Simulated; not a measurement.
**C4H8F2: a spread of methods and bases**

How do the results and run time of C4H8F2 respond when the settings are drawn wide?

Method: the settings change from run to run; program: unnamed code, Gaussian basis.

### Step 1. The geometry

An earlier PBE0-D4 in a triple-zeta def2 set relaxation fixed the geometry.

SMILES `CC(F)CCF`, 14 atoms, charge 0, spin multiplicity 1.

Atoms are counted from 1 here; the program's logs count them from 0.

Bond lengths: C1–C2 1.506 Å, C1–H7 1.093 Å, C1–H8 1.091 Å, C1–H9 1.092 Å, C2–F3 1.397 Å, C2–C4 1.513 Å, C2–H10 1.095 Å, C4–C5 1.507 Å, C4–H11 1.096 Å, C4–H12 1.094 Å, C5–F6 1.387 Å, C5–H13 1.093 Å, C5–H14 1.093 Å. Angles: C2–C1–H7 110.6°, C2–C1–H8 110.4°, C2–C1–H9 110.2°, H7–C1–H8 108.6°, H7–C1–H9 108.5°, H8–C1–H9 108.3°, C1–C2–F3 108.5°, C1–C2–C4 113.5°, C1–C2–H10 110.6°, F3–C2–C4 108.0°, F3–C2–H10 106.1°, C4–C2–H10 109.8°, C2–C4–C5 113.3°, C2–C4–H11 108.8°, C2–C4–H12 109.2°, C5–C4–H11 108.8°, C5–C4–H12 109.2°, H11–C4–H12 107.4° and more.

### Step 2. wB97X/6-31G*

This run has coordinates scaled by 0.96, high accuracy.

Input file in.yaml:

```yaml
crystal:
  periodic: [false, false, false]
  atoms:
    - {symbol: C, position_ang: [-0.144289, -0.751294, -1.701464]}
    - {symbol: C, position_ang: [-0.533291, -0.125815, -0.457028]}
    - {symbol: F, position_ang: [-1.434665, -0.911853, 0.149828]}
    - {symbol: C, position_ang: [0.574089, 0.077582, 0.460765]}
    - {symbol: C, position_ang: [0.188972, 0.755999, 1.679410]}
    - {symbol: F, position_ang: [-0.200847, 1.998910, 1.401731]}
    - {symbol: H, position_ang: [0.332999, -1.667695, -1.520760]}
    - {symbol: H, position_ang: [-0.984722, -0.924794, -2.301787]}
    - {symbol: H, position_ang: [0.515554, -0.130102, -2.228942]}
    - {symbol: H, position_ang: [-1.018363, 0.789033, -0.638128]}
    - {symbol: H, position_ang: [0.985864, -0.858031, 0.708611]}
    - {symbol: H, position_ang: [1.324217, 0.632766, -0.021652]}
    - {symbol: H, position_ang: [-0.613064, 0.268236, 2.148206]}
    - {symbol: H, position_ang: [0.995163, 0.819026, 2.348761]}
basis:
  gaussian: {orbitals: "6-31G*"}
hamiltonian: {xc: {name: wB97X}}
accuracy: high
output: {forces: true}
```

On the command line:

```bash
$ dft run in.yaml --threads 4 --pin off --events-out ev --progress --plain --max-ram 11315MiB
```

Output:

```text
Functional definition: wB97X
  name "wB97X"
  cite "Chai & Head-Gordon, J. Chem. Phys. 128, 084106 (2008) doi:10.1063/1.2834918"
  cite "Becke, J. Chem. Phys. 107, 8554 (1997) doi:10.1063/1.475007"
  parameter omega = 0.3/bohr
  parameter cx = 0.157706
  parameter cx1 = 0.726479
  parameter cx2 = 1.04760
  parameter cx3 = -5.70635
  parameter cx4 = 13.2794
  parameter css1 = -4.33879
  parameter css2 = 18.2308
  parameter css3 = -31.7430
  parameter css4 = 17.2901
  parameter cos1 = 2.37031
  parameter cos2 = -11.3995
  parameter cos3 = 6.58405
  parameter cos4 = -3.78132
  # The coefficients of nought are those of the uniform gas.
  exchange = spin_sum(e_x_unif_sr(omega)*poly(b97_u_x, 1 - cx, cx1, cx2, cx3, cx4)) + cx*exact_x_sr(omega)
      + exact_x_lr(omega)
  correlation = spin_sum(e_c_pw_same_spin*poly(b97_u_same, 1, css1, css2, css3, css4))
      + integral(e_c_pw_opposite_spin*poly(b97_u_opposite, 1, cos1, cos2, cos3, cos4))
2566 factors; integrals over basis functions are off by at most 3.3e-9 eV
393 factors; integrals over basis functions are off by at most 1.3e-9 eV
mean field evaluation 1: about -9706.2858 eV, gradient 3.8e1 eV
mean field evaluation 2: about -9707.9794 eV, gradient 2.7e1 eV
mean field evaluation 4: about -9709.0823 eV, gradient 1.5e0 eV
mean field evaluation 8: about -9709.2462 eV, gradient 9.0e-2 eV
mean field evaluation 16: about -9709.2463 eV, gradient 4.8e-5 eV
mean field -9709.24626028 eV, -356.8082189017 hartree, gradient 1.5e-8 eV, S^2 0.000000; 0 other end points of the search recorded, 0 dependent functions left out
the calculation of the forces begins
reference -9709.24625813 eV, -356.8082188228 hartree; 25, 25 occupied and 81, 81 virtual orbitals, 2566 factors
Total energy: -9709.24625813 eV, -356.8082188228 hartree
Atom 0 at    -0.144289    -0.751294    -1.701464 Å, force     0.200705    -0.106235    -0.619711 eV/Å
Atom 1 at    -0.533291    -0.125815    -0.457028 Å, force    -0.075428     0.504510    -0.201079 eV/Å
Atom 2 at    -1.434665    -0.911853     0.149828 Å, force    -1.972039    -1.679649     1.332638 eV/Å
Atom 3 at     0.574089     0.077582     0.460765 Å, force     0.596396    -0.175583    -0.095259 eV/Å
Atom 4 at     0.188972     0.755999     1.679410 Å, force     0.128948    -0.278281     0.681032 eV/Å
Atom 5 at    -0.200847     1.998910     1.401731 Å, force    -0.898399     2.729109    -0.637080 eV/Å
Atom 6 at     0.332999    -1.667695    -1.520760 Å, force     0.833051    -1.620871     0.281048 eV/Å
Atom 7 at    -0.984722    -0.924794    -2.301787 Å, force    -1.455970    -0.343760    -1.101732 eV/Å
Atom 8 at     0.515554    -0.130102    -2.228942 Å, force     1.167995     1.015978    -1.005392 eV/Å
Atom 9 at    -1.018363     0.789033    -0.638128 Å, force    -0.728658     1.709715    -0.377646 eV/Å
Atom 10 at     0.985864    -0.858031     0.708611 Å, force     0.741947    -1.619469     0.351371 eV/Å
Atom 11 at     1.324217     0.632766    -0.021652 Å, force     1.360288     0.941962    -0.773850 eV/Å
Atom 12 at    -0.613064     0.268236     2.148206 Å, force    -1.327998    -1.031620     0.890708 eV/Å
Atom 13 at     0.995163     0.819026     2.348761 Å, force     1.429161    -0.045805     1.274952 eV/Å
Dipole moment:     0.316090    -0.129784    -0.117185 e Å
```

Run time: 4.8 s. Hardware: 4 threads of AMD EPYC 9R45, shared host; peak memory 0.75 GiB.

Largest force 2.943 eV/Å, dipole 1.74 D.

### Step 3. r2SCAN/def2-mTZVPP

Options: D3(BJ) dispersion, the search for lower states set to off.

Input file in.yaml:

```yaml
crystal:
  periodic: [false, false, false]
  atoms:
    - {symbol: C, position_ang: [-0.150301, -0.782597, -1.772358]}
    - {symbol: C, position_ang: [-0.555512, -0.131057, -0.476071]}
    - {symbol: F, position_ang: [-1.494442, -0.949847, 0.156071]}
    - {symbol: C, position_ang: [0.598009, 0.080814, 0.479963]}
    - {symbol: C, position_ang: [0.196845, 0.787499, 1.749385]}
    - {symbol: F, position_ang: [-0.209216, 2.082198, 1.460136]}
    - {symbol: H, position_ang: [0.346874, -1.737182, -1.584125]}
    - {symbol: H, position_ang: [-1.025752, -0.963327, -2.397694]}
    - {symbol: H, position_ang: [0.537035, -0.135523, -2.321815]}
    - {symbol: H, position_ang: [-1.060794, 0.821909, -0.664716]}
    - {symbol: H, position_ang: [1.026942, -0.893782, 0.738136]}
    - {symbol: H, position_ang: [1.379393, 0.659131, -0.022554]}
    - {symbol: H, position_ang: [-0.638608, 0.279413, 2.237715]}
    - {symbol: H, position_ang: [1.036629, 0.853152, 2.446626]}
basis:
  gaussian: {orbitals: def2-mTZVPP}
hamiltonian: {xc: {name: r2SCAN}, dispersion: d3bj}
scf: {lower_state_search: off}
output: {forces: true}
```

Launched as before.

Output:

```text
Warning: the engine holds no damping parameters fitted to this dispersion correction and functional, so the run takes those fitted to r2scan beside the three-body term, which d3bj leaves out (hamiltonian.dispersion, under Limitations)
Functional definition: r2SCAN
  name "r2SCAN"
  cite "Furness, Kaplan, Ning, Perdew & Sun, J. Phys. Chem. Lett. 11, 8208 (2020) doi:10.1021/acs.jpclett.0c02405"
  cite "Furness, Kaplan, Ning, Perdew & Sun, J. Phys. Chem. Lett. 11, 9248 (2020) doi:10.1021/acs.jpclett.0c03077"
  parent r2scan
  parameter k0 = 0.174
  parameter k1 = 0.065
  parameter a1 = 4.9479
  exchange = r2scan_x(k0 = k0, k1 = k1, a1 = a1)
  correlation = r2scan_c
these checks for a lower state are left out or cut short: stability, starts, cluster_reference, orbital_swaps, neighbouring_geometries, increment
1504 factors; their error is unknown
mean field evaluation 1: about -9701.6434 eV, gradient 6.6e1 eV
mean field evaluation 2: about -9696.7903 eV, gradient 7.8e1 eV
mean field evaluation 4: about -9711.2560 eV, gradient 3.8e0 eV
mean field evaluation 8: about -9711.2881 eV, gradient 7.0e-2 eV
mean field evaluation 16: about -9711.2460 eV, gradient 1.5e-4 eV
mean field -9711.24601815 eV, -356.8817086481 hartree, gradient 6.7e-6 eV, S^2 0.000000; 0 other end points of the search recorded, 0 dependent functions left out
the calculation of the forces begins
reference -9711.24602689 eV, -356.8817089692 hartree; 25, 25 occupied and 139, 139 virtual orbitals, 1504 factors
Total energy: -9711.31781850 eV, -356.8843472623 hartree
Atom 0 at    -0.150301    -0.782597    -1.772358 Å, force     0.038775    -0.062591    -0.104401 eV/Å
Atom 1 at    -0.555512    -0.131057    -0.476071 Å, force     0.199845     0.337204    -0.204918 eV/Å
Atom 2 at    -1.494442    -0.949847     0.156071 Å, force    -0.333992    -0.307782     0.245493 eV/Å
Atom 3 at     0.598009     0.080814     0.479963 Å, force     0.121498    -0.037604    -0.024146 eV/Å
Atom 4 at     0.196845     0.787499     1.749385 Å, force     0.101453    -0.389230     0.195347 eV/Å
Atom 5 at    -0.209216     2.082198     1.460136 Å, force    -0.148298     0.452529    -0.124260 eV/Å
Atom 6 at     0.346874    -1.737182    -1.584125 Å, force     0.013454    -0.029700     0.011289 eV/Å
Atom 7 at    -1.025752    -0.963327    -2.397694 Å, force    -0.027669    -0.006166    -0.012827 eV/Å
Atom 8 at     0.537035    -0.135523    -2.321815 Å, force     0.020892     0.020128    -0.018576 eV/Å
Atom 9 at    -1.060794     0.821909    -0.664716 Å, force    -0.033997     0.059024    -0.006558 eV/Å
Atom 10 at     1.026942    -0.893782     0.738136 Å, force     0.014341    -0.050451     0.012254 eV/Å
Atom 11 at     1.379393     0.659131    -0.022554 Å, force     0.038892     0.031475    -0.021303 eV/Å
Atom 12 at    -0.638608     0.279413     2.237715 Å, force    -0.050137    -0.026655     0.020643 eV/Å
Atom 13 at     1.036629     0.853152     2.446626 Å, force     0.044943     0.009819     0.031963 eV/Å
Dipole moment:     0.383505    -0.151944    -0.148358 e Å
Checks for a lower state left out: stability, starts, cluster_reference, orbital_swaps, neighbouring_geometries, increment
```

It took 0.85 s on 4 threads of AMD EPYC 9R45, shared host.

Largest force 0.516 eV/Å, dipole 2.11 D.

### Step 4. HSE06/aug-cc-pVDZ

Set apart from the defaults: atoms shaken by 0.08 Å, D4 dispersion.

Input file in.yaml:

```yaml
crystal:
  periodic: [false, false, false]
  atoms:
    - {symbol: C, position_ang: [-0.160145, -0.750992, -1.767499]}
    - {symbol: C, position_ang: [-0.501976, -0.210574, -0.566379]}
    - {symbol: F, position_ang: [-1.463446, -0.885404, 0.033450]}
    - {symbol: C, position_ang: [0.577596, 0.164619, 0.562379]}
    - {symbol: C, position_ang: [0.037614, 0.745305, 1.607021]}
    - {symbol: F, position_ang: [-0.223808, 2.127379, 1.508668]}
    - {symbol: H, position_ang: [0.398683, -1.702582, -1.596848]}
    - {symbol: H, position_ang: [-1.009466, -0.827994, -2.441574]}
    - {symbol: H, position_ang: [0.500568, -0.136246, -2.224069]}
    - {symbol: H, position_ang: [-1.100483, 0.764805, -0.608416]}
    - {symbol: H, position_ang: [0.945598, -0.967655, 0.676930]}
    - {symbol: H, position_ang: [1.250397, 0.654798, 0.013290]}
    - {symbol: H, position_ang: [-0.727798, 0.340155, 2.298316]}
    - {symbol: H, position_ang: [1.039862, 0.754099, 2.545576]}
basis:
  gaussian: {orbitals: aug-cc-pVDZ}
hamiltonian: {xc: {name: HSE06}, dispersion: d4}
```

Launched as before.

Output:

```text
Functional definition: HSE06
  name "HSE06"
  cite "Heyd, Scuseria & Ernzerhof, J. Chem. Phys. 118, 8207 (2003) doi:10.1063/1.1564060"
  cite "Krukau, Vydrov, Izmaylov & Scuseria, J. Chem. Phys. 125, 224106 (2006) doi:10.1063/1.2404663"
  cite "Heyd & Scuseria, J. Chem. Phys. 120, 7274 (2004) doi:10.1063/1.1668634"
  cite "Ernzerhof & Perdew, J. Chem. Phys. 109, 3313 (1998) doi:10.1063/1.476928"
  cite "Perdew, Burke & Ernzerhof, Phys. Rev. Lett. 77, 3865 (1996) doi:10.1103/PhysRevLett.77.3865"
  parent pbe
  parameter a = 0.25
  parameter omega = 0.11/bohr
  # The whole range is PBE's own exchange, as in plane waves. The composition of these papers is wPBEh.
  exchange = pbe_x - a*pbe_x_sr(omega) + a*exact_x_sr(omega)
  correlation = pbe_c
1820 factors; their error is unknown
259 factors; integrals over basis functions are off by at most 2.7e-7 eV
mean field evaluation 1: about -9686.4501 eV, gradient 7.3e1 eV
mean field evaluation 2: about -9677.2119 eV, gradient 9.2e1 eV
mean field evaluation 4: about -9699.2854 eV, gradient 5.2e0 eV
mean field evaluation 8: about -9699.3413 eV, gradient 6.4e-2 eV
mean field evaluation 16: about -9699.3672 eV, gradient 4.5e-5 eV
mean field -9699.36719295 eV, -356.4451698738 hartree, gradient 4.5e-5 eV, S^2 0.000000; 0 other end points of the search recorded, 0 dependent functions left out
reference -9699.36727591 eV, -356.4451729222 hartree; 25, 25 occupied and 185, 185 virtual orbitals, 1820 factors
Total energy: -9699.55490682 eV, -356.4520682312 hartree
```

Wall time 1.3 s (4 threads of AMD EPYC 9R45, shared host); peak memory 0.52 GiB.

### Step 5. BLYP/def2-TZVPP

Options: multiplicity 3, atoms shaken by 0.15 Å.

Input file in.yaml:

```yaml
crystal:
  periodic: [false, false, false]
  atoms:
    - {symbol: C, position_ang: [-0.517911, -1.130136, -1.783986]}
    - {symbol: C, position_ang: [-0.602290, -0.132280, -0.396448]}
    - {symbol: F, position_ang: [-1.256673, -0.797190, 0.475316]}
    - {symbol: C, position_ang: [0.794387, 0.248874, 0.472370]}
    - {symbol: C, position_ang: [-0.184387, 0.848201, 1.499404]}
    - {symbol: F, position_ang: [-0.333006, 2.083167, 1.346026]}
    - {symbol: H, position_ang: [0.432646, -1.670939, -1.572743]}
    - {symbol: H, position_ang: [-0.672387, -0.995071, -2.689882]}
    - {symbol: H, position_ang: [0.641289, -0.100309, -2.174746]}
    - {symbol: H, position_ang: [-0.975315, 0.807519, -0.658142]}
    - {symbol: H, position_ang: [1.194395, -0.880280, 0.803143]}
    - {symbol: H, position_ang: [1.510581, 0.652854, -0.157246]}
    - {symbol: H, position_ang: [-0.413447, 0.258267, 2.150398]}
    - {symbol: H, position_ang: [1.127117, 0.927684, 2.428001]}
basis:
  gaussian: {orbitals: def2-TZVPP}
magnetization: {spin_polarized: true, initial_magnetization: 2}
hamiltonian: {xc: {name: BLYP}}
output: {forces: true}
```

Same command.

Output:

```text
Functional definition: BLYP
  name "BLYP"
  cite "Becke, Phys. Rev. A 38, 3098 (1988) doi:10.1103/PhysRevA.38.3098"
  cite "Lee, Yang & Parr, Phys. Rev. B 37, 785 (1988) doi:10.1103/PhysRevB.37.785"
  parameter beta = 0.0042
  parameter a = 0.04918
  parameter b = 0.132
  parameter c = 0.2533
  parameter d = 0.349
  exchange = b88_x(beta = beta)
  correlation = lyp_c(a = a, b = b, c = c, d = d)
1504 factors; their error is unknown
mean field evaluation 1: about -9679.4114 eV, gradient 6.1e1 eV
mean field evaluation 2: about -9542.5425 eV, gradient 1.4e2 eV
mean field evaluation 4: about -9682.8850 eV, gradient 4.6e1 eV
mean field evaluation 8: about -9700.1782 eV, gradient 6.0e0 eV
mean field evaluation 16: about -9700.4646 eV, gradient 4.9e-1 eV
mean field evaluation 32: about -9699.3884 eV, gradient 4.1e0 eV
mean field -9700.46525440 eV, -356.4855228875 hartree, gradient 7.3e-5 eV, S^2 2.005028; 1 other end points of the search recorded, 0 dependent functions left out
the calculation of the forces begins
reference -9700.46564925 eV, -356.4855373983 hartree; 26, 24 occupied and 272, 274 virtual orbitals, 1504 factors
Total energy: -9700.46564925 eV, -356.4855373983 hartree
Atom 0 at    -0.517911    -1.130136    -1.783986 Å, force     7.221559     2.710942    10.039638 eV/Å
Atom 1 at    -0.602290    -0.132280    -0.396448 Å, force     3.325710    -0.620149    -4.796343 eV/Å
Atom 2 at    -1.256673    -0.797190     0.475316 Å, force    -4.016165    -3.498016     2.699217 eV/Å
Atom 3 at     0.794387     0.248874     0.472370 Å, force    -3.090603    -5.039761     1.390000 eV/Å
Atom 4 at    -0.184387     0.848201     1.499404 Å, force     5.338639     1.457616    -9.501872 eV/Å
Atom 5 at    -0.333006     2.083167     1.346026 Å, force    -1.126145     5.268692     0.924556 eV/Å
Atom 6 at     0.432646    -1.670939    -1.572743 Å, force    -1.074330    -1.091324    -0.278551 eV/Å
Atom 7 at    -0.672387    -0.995071    -2.689882 Å, force    -2.967987     1.063680    -8.354587 eV/Å
Atom 8 at     0.641289    -0.100309    -2.174746 Å, force    -1.547272    -1.327392     0.251175 eV/Å
Atom 9 at    -0.975315     0.807519    -0.658142 Å, force    -1.191740     1.439986    -0.501529 eV/Å
Atom 10 at     1.194395    -0.880280     0.803143 Å, force    -0.803329     2.740848    -0.502815 eV/Å
Atom 11 at     1.510581     0.652854    -0.157246 Å, force     1.315491     1.779365    -0.722648 eV/Å
Atom 12 at    -0.413447     0.258267     2.150398 Å, force    -3.557676    -5.366209     8.001440 eV/Å
Atom 13 at     1.127117     0.927684     2.428001 Å, force     2.173848     0.481722     1.352317 eV/Å
Dipole moment:    -0.020523     0.000898    -0.099418 e Å
```

It took 2.5 s on 4 threads of AMD EPYC 9R45, shared host; peak memory 0.5 GiB.

Largest force 12.661 eV/Å, dipole 0.49 D, ⟨S²⟩ 2.005.

### Step 6. B3LYP/aug-pcseg-2

Input file in.yaml:

```yaml
crystal:
  periodic: [false, false, false]
  atoms:
    - {symbol: C, position_ang: [-0.150301, -0.782597, -1.772358]}
    - {symbol: C, position_ang: [-0.555512, -0.131057, -0.476071]}
    - {symbol: F, position_ang: [-1.494442, -0.949847, 0.156071]}
    - {symbol: C, position_ang: [0.598009, 0.080814, 0.479963]}
    - {symbol: C, position_ang: [0.196845, 0.787499, 1.749385]}
    - {symbol: F, position_ang: [-0.209216, 2.082198, 1.460136]}
    - {symbol: H, position_ang: [0.346874, -1.737182, -1.584125]}
    - {symbol: H, position_ang: [-1.025752, -0.963327, -2.397694]}
    - {symbol: H, position_ang: [0.537035, -0.135523, -2.321815]}
    - {symbol: H, position_ang: [-1.060794, 0.821909, -0.664716]}
    - {symbol: H, position_ang: [1.026942, -0.893782, 0.738136]}
    - {symbol: H, position_ang: [1.379393, 0.659131, -0.022554]}
    - {symbol: H, position_ang: [-0.638608, 0.279413, 2.237715]}
    - {symbol: H, position_ang: [1.036629, 0.853152, 2.446626]}
basis:
  gaussian: {orbitals: aug-pcseg-2}
hamiltonian: {xc: {name: B3LYP}}
```

The command is unchanged.

Output:

```text
Functional definition: B3LYP
  name "B3LYP"
  cite "Stephens, Devlin, Chabalowski & Frisch, J. Phys. Chem. 98, 11623 (1994) doi:10.1021/j100096a001"
  cite "Becke, Phys. Rev. A 38, 3098 (1988) doi:10.1103/PhysRevA.38.3098"
  cite "Lee, Yang & Parr, Phys. Rev. B 37, 785 (1988) doi:10.1103/PhysRevB.37.785"
  cite "Vosko, Wilk & Nusair, Can. J. Phys. 58, 1200 (1980) doi:10.1139/p80-159"
  parameter a0 = 0.2
  parameter ax = 0.72
  parameter ac = 0.81
  exchange = (1 - a0 - ax)*slater_x + ax*b88_x + a0*exact_x
  correlation = (1 - ac)*vwn_rpa_c + ac*lyp_c
1698 factors; their error is unknown
mean field evaluation 1: about -9705.3943 eV, gradient 7.2e1 eV
mean field evaluation 2: about -9700.5972 eV, gradient 8.1e1 eV
mean field evaluation 4: about -9716.8280 eV, gradient 4.0e0 eV
mean field evaluation 8: about -9716.8539 eV, gradient 5.3e-2 eV
mean field evaluation 16: about -9716.8222 eV, gradient 6.9e-5 eV
mean field -9716.82216510 eV, -357.0866282689 hartree, gradient 6.9e-5 eV, S^2 0.000000; 0 other end points of the search recorded, 0 dependent functions left out
reference -9716.82250546 eV, -357.0866407769 hartree; 25, 25 occupied and 435, 435 virtual orbitals, 1698 factors
Total energy: -9716.82250546 eV, -357.0866407769 hartree
```

Run time: 3 s. Hardware: 4 threads of AMD EPYC 9R45, shared host; peak memory 1.4 GiB.

### Step 7. B3LYP/aug-cc-pVDZ

This run has relativity set to scalar.

in.yaml, as its differences from that of step 6:

```diff
@@ -18,3 +18,4 @@
 basis:
-  gaussian: {orbitals: aug-pcseg-2}
-hamiltonian: {xc: {name: B3LYP}}
+  gaussian: {orbitals: aug-cc-pVDZ}
+hamiltonian: {xc: {name: B3LYP}, pseudopotentials: {relativity: scalar}}
+output: {forces: true}
```

Same command.

Output:

```text
Functional definition: B3LYP
  name "B3LYP"
  cite "Stephens, Devlin, Chabalowski & Frisch, J. Phys. Chem. 98, 11623 (1994) doi:10.1021/j100096a001"
  cite "Becke, Phys. Rev. A 38, 3098 (1988) doi:10.1103/PhysRevA.38.3098"
  cite "Lee, Yang & Parr, Phys. Rev. B 37, 785 (1988) doi:10.1103/PhysRevB.37.785"
  cite "Vosko, Wilk & Nusair, Can. J. Phys. 58, 1200 (1980) doi:10.1139/p80-159"
  parameter a0 = 0.2
  parameter ax = 0.72
  parameter ac = 0.81
  exchange = (1 - a0 - ax)*slater_x + ax*b88_x + a0*exact_x
  correlation = (1 - ac)*vwn_rpa_c + ac*lyp_c
1820 factors; their error is unknown
mean field evaluation 1: about -9708.6168 eV, gradient 6.8e1 eV
mean field evaluation 2: about -9704.2060 eV, gradient 7.8e1 eV
mean field evaluation 4: about -9719.6928 eV, gradient 3.8e0 eV
mean field evaluation 8: about -9719.7169 eV, gradient 3.5e-2 eV
mean field evaluation 16: about -9719.7217 eV, gradient 1.9e-4 eV
mean field -9719.72168968 eV, -357.1931838319 hartree, gradient 2.1e-5 eV, S^2 0.000000; 0 other end points of the search recorded, 0 dependent functions left out
the calculation of the forces begins
reference -9719.72206960 eV, -357.1931977937 hartree; 25, 25 occupied and 185, 185 virtual orbitals, 1820 factors
Total energy: -9719.72206960 eV, -357.1931977937 hartree
Relativity: scalar
Atom 0 at    -0.150301    -0.782597    -1.772358 Å, force     0.000191    -0.070247    -0.121164 eV/Å
Atom 1 at    -0.555512    -0.131057    -0.476071 Å, force     0.333336     0.390618    -0.282036 eV/Å
Atom 2 at    -1.494442    -0.949847     0.156071 Å, force    -0.559039    -0.453635     0.349134 eV/Å
Atom 3 at     0.598009     0.080814     0.479963 Å, force     0.110346    -0.021010    -0.011364 eV/Å
Atom 4 at     0.196845     0.787499     1.749385 Å, force     0.170480    -0.550626     0.247082 eV/Å
Atom 5 at    -0.209216     2.082198     1.460136 Å, force    -0.231095     0.752850    -0.136347 eV/Å
Atom 6 at     0.346874    -1.737182    -1.584125 Å, force     0.099431    -0.193581     0.026206 eV/Å
Atom 7 at    -1.025752    -0.963327    -2.397694 Å, force    -0.169561    -0.034037    -0.133002 eV/Å
Atom 8 at     0.537035    -0.135523    -2.321815 Å, force     0.135957     0.134632    -0.115451 eV/Å
Atom 9 at    -1.060794     0.821909    -0.664716 Å, force    -0.105806     0.131300    -0.030603 eV/Å
Atom 10 at     1.026942    -0.893782     0.738136 Å, force     0.078396    -0.163004     0.062575 eV/Å
Atom 11 at     1.379393     0.659131    -0.022554 Å, force     0.140070     0.102306    -0.090455 eV/Å
Atom 12 at    -0.638608     0.279413     2.237715 Å, force    -0.154172    -0.060728     0.102385 eV/Å
Atom 13 at     1.036629     0.853152     2.446626 Å, force     0.151466     0.035163     0.133041 eV/Å
Dipole moment:     0.390821    -0.152033    -0.150619 e Å
```

Wall time 1.9 s (4 threads of AMD EPYC 9R45, shared host); peak memory 0.7 GiB.

Largest force 0.800 eV/Å, dipole 2.14 D.

[end of part 1 of 2]
